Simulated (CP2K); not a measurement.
**O3 (ozone) at PM3**

What is the energy change on altering one bond length of O3 (ozone) at PM3? 

The calculation is run with CP2K 2026.2.

19 further runs of the same task are left out: 15 that didn't finish, 4 set aside as unsound or not needed.

**What was measured.**

NIST CCCBDB quotes, for the gas: dipole moment 0.53 D.

The runs below are set against these values where they give the same quantity.

### 1 The molecule

O3 has 3 atoms, charge 0, and is taken as a singlet. SMILES: `O=[O+][O-]`. The coordinates come from a PBE0-D4/def2-TZVP relaxation.

Bond lengths: O1–O2 1.238 Å, O2–O3 1.238 Å. Angles: O1–O2–O3 118.4°.

### 2 A single-point energy at PM3

Contents of molecule.xyz:

```xyz
3

O      0.848700    -0.535900     0.409500
O     -0.228900    -0.317600    -0.159400
O     -0.619800     0.853500    -0.250100
```

Contents of run.inp:

```
&GLOBAL
  PROJECT_NAME run
  RUN_TYPE ENERGY
  PRINT_LEVEL MEDIUM
&END
&FORCE_EVAL
  METHOD Quickstep
  &DFT
    CHARGE 0
    MULTIPLICITY 1
    ! Quickstep
    &QS
      METHOD PM3
      EPS_DEFAULT 1.0E-10
      &SE
        &COULOMB
          CUTOFF [angstrom] 50
          RC_RANGE [angstrom] 0
        &END
        &EXCHANGE
          CUTOFF [angstrom] 50
          RC_RANGE [angstrom] 0
        &END
      &END
    &END
    ! cluster boundary conditions
    &POISSON
      PERIODIC NONE
      POISSON_SOLVER ANALYTIC
    &END
    &SCF
      SCF_GUESS ATOMIC
      EPS_SCF 1.0E-07
      MAX_SCF 40
      &OT ON
        MINIMIZER DIIS
        PRECONDITIONER FULL_ALL
      &END
      &OUTER_SCF
        EPS_SCF 1.0E-07
        MAX_SCF 8
      &END
    &END
    &PRINT
      &MOMENTS
        PERIODIC F
        REFERENCE COM
        MAX_MOMENT 1
      &END
      &MO_CUBES
        NLUMO 5
        NHOMO -1
        WRITE_CUBE F
      &END
      &HIRSHFELD OFF
      &END
    &END
  &END
  ! structure
  &SUBSYS
    ! vacuum box
    &CELL
      ABC [angstrom] 17.5 17.4 16.7
      PERIODIC NONE
    &END
    &TOPOLOGY
      COORD_FILE_NAME molecule.xyz
      COORD_FILE_FORMAT XYZ
      &CENTER_COORDINATES
      &END
    &END
  &END
&END
```

Command:

```
OMP_NUM_THREADS=1 cp2k.psmp -i run.inp > run.out 2>&1
```

The log of the run:

```text
CP2K| version string:                                       CP2K version 2026.2
[...]
 GLOBAL| Method name                                                        CP2K
[...]
 GLOBAL| Run type                                                         ENERGY
[...]
                             - Atoms:                                          3
[...]
                             - Spherical basis functions:                     12
[...]
 Number of electrons:                                                         18
[...]
     1 OT DIIS     0.15E+00    0.0     0.26268731       -30.6185190571 -3.06E+01
[...]
     2 OT DIIS     0.15E+00    0.0     0.00000009       -32.1002004897 -1.85E-13
  *** SCF run converged in     2 steps ***
  Core-core repulsion energy [eV]:                            926.14924328257257
  Core Hamiltonian energy [eV]:                             -1426.62715995614826
  Two-electron integral energy [eV]:                         -746.02592144967980
  Electronic energy [eV]:                                   -1799.64012068098805
  Total energy [eV]:                                         -873.49087739841536
  Atomic reference energy [eV]:                               875.77478693929629
  Heat of formation [kcal/mol]:                                52.66820938410903
[...]
 SE_DIPOLE| Moment [Debye]          0.82367114       1.14277735       0.57357528
 SE_DIPOLE| Derivative [a.u.]       0.00000000       0.00000000       0.00000000
 *** WARNING in qs_scf_post_se.F:140 :: Printing of MO cube files not ***
 *** implemented for Semi-Empirical method.                           ***
 ENERGY| Total FORCE_EVAL ( QS ) energy [hartree]            -32.100200489728380
[...]
```

Run time: 0.56 s. Hardware: 1 thread of Arm Neoverse V1, shared host.

### 3 The distorted shape

Contents of molecule.xyz:

```xyz
3

O      1.317788    -1.941243     0.518342
O      0.240188    -1.722943    -0.050558
O     -0.619800     0.853500    -0.250100
```

Contents of calc.inp:

```
&GLOBAL
  PROJECT_NAME calc
  RUN_TYPE ENERGY
  PRINT_LEVEL MEDIUM
&END GLOBAL

&FORCE_EVAL
  METHOD Quickstep
  &DFT
    &QS
      METHOD PM3
      EPS_DEFAULT 1.0E-10
      &SE
        &COULOMB
          CUTOFF [angstrom] 50
          RC_RANGE [angstrom] 0
        &END COULOMB
        &EXCHANGE
          CUTOFF [angstrom] 50
          RC_RANGE [angstrom] 0
        &END EXCHANGE
      &END SE
    &END QS
    &POISSON
      PERIODIC NONE
      POISSON_SOLVER ANALYTIC
    &END POISSON
    ! self-consistent field
    &SCF
      SCF_GUESS ATOMIC
      EPS_SCF 1.0E-07
      MAX_SCF 40
      &OT
        MINIMIZER CG
        PRECONDITIONER FULL_SINGLE_INVERSE
        LINESEARCH 3PNT
      &END OT
      &OUTER_SCF
        EPS_SCF 1.0E-07
        MAX_SCF 10
      &END OUTER_SCF
    &END SCF
    &PRINT
      &MOMENTS
        PERIODIC F
        REFERENCE COM
        MAX_MOMENT 1
      &END MOMENTS
      &MO_CUBES
        NLUMO 5
        NHOMO -1
        WRITE_CUBE F
      &END MO_CUBES
      &HIRSHFELD OFF
      &END HIRSHFELD
    &END PRINT
  &END DFT
  &SUBSYS
    ! box in angstrom
    &CELL
      ABC 17.9 18.8 16.8
      PERIODIC NONE
    &END CELL
    &TOPOLOGY
      COORD_FILE_NAME molecule.xyz
      COORD_FILE_FORMAT XYZ
      &CENTER_COORDINATES
      &END CENTER_COORDINATES
    &END TOPOLOGY
  &END SUBSYS
&END FORCE_EVAL
```

Command:

```
OMP_NUM_THREADS=1 cp2k.psmp calc.inp > calc.out
```

The log of the run:

```text
CP2K| version string:                                       CP2K version 2026.2
[...]
 GLOBAL| Method name                                                        CP2K
[...]
 GLOBAL| Run type                                                         ENERGY
[...]
                             - Atoms:                                          3
[...]
                             - Spherical basis functions:                     12
[...]
 Number of electrons:                                                         18
[...]
     1 OT CG       0.64E-01    0.0     0.40167245       -30.8949833123 -3.09E+01
[...]
     1 OT CG       0.64E-01    0.0     0.00000010       -31.9808053765 -5.58E-13
  *** SCF run converged in     1 steps ***
  Core-core repulsion energy [eV]:                            675.31978304225890
  Core Hamiltonian energy [eV]:                             -1407.25154561591330
  Two-electron integral energy [eV]:                         -276.62041713808446
  Electronic energy [eV]:                                   -1545.56175418495559
  Total energy [eV]:                                         -870.24197114269668
  Atomic reference energy [eV]:                               875.77478693929629
  Heat of formation [kcal/mol]:                               127.58977343148760
[...]
 SE_DIPOLE| Moment [Debye]         -0.06223280       0.04178012      -0.02976479
 SE_DIPOLE| Derivative [a.u.]       0.00000000       0.00000000       0.00000000
 *** WARNING in qs_scf_post_se.F:140 :: Printing of MO cube files not ***
 *** implemented for Semi-Empirical method.                           ***
 ENERGY| Total FORCE_EVAL ( QS ) energy [hartree]            -31.980805376534388
[...]
```

Run time: 2.5 s. Hardware: 1 thread of Arm Neoverse V1, shared host.

### 4 Results

At PM3:

| quantity | value |
| --- | --- |
| first shape: total energy | -32.10020 Eh |
| first shape: dipole moment | 1.52 D |
| first shape: heat of formation | 52.7 kcal/mol |
| distorted shape: total energy | -31.98081 Eh |
| distorted shape: dipole moment | 0.08 D |
| distorted shape: heat of formation | 127.6 kcal/mol |
| energy change with the O2–O3 bond stretched from 1.238 to 2.724 Å | 3.249 eV |

**Reading.** One bond (distorted shape) is far stretched, which a spin-restricted single reference describes badly. With the O2–O3 bond stretched from 1.238 to 2.724 Å the energy rises by 3.25 eV (75 kcal/mol). The first shape isn't relaxed at this level, so the change isn't measured from a minimum. A restricted reference can't describe the breaking bond well at this length. Experiment gives 0.53 D for the dipole moment (NIST CCCBDB), so the computed value is 0.99 D (187 %) too high.
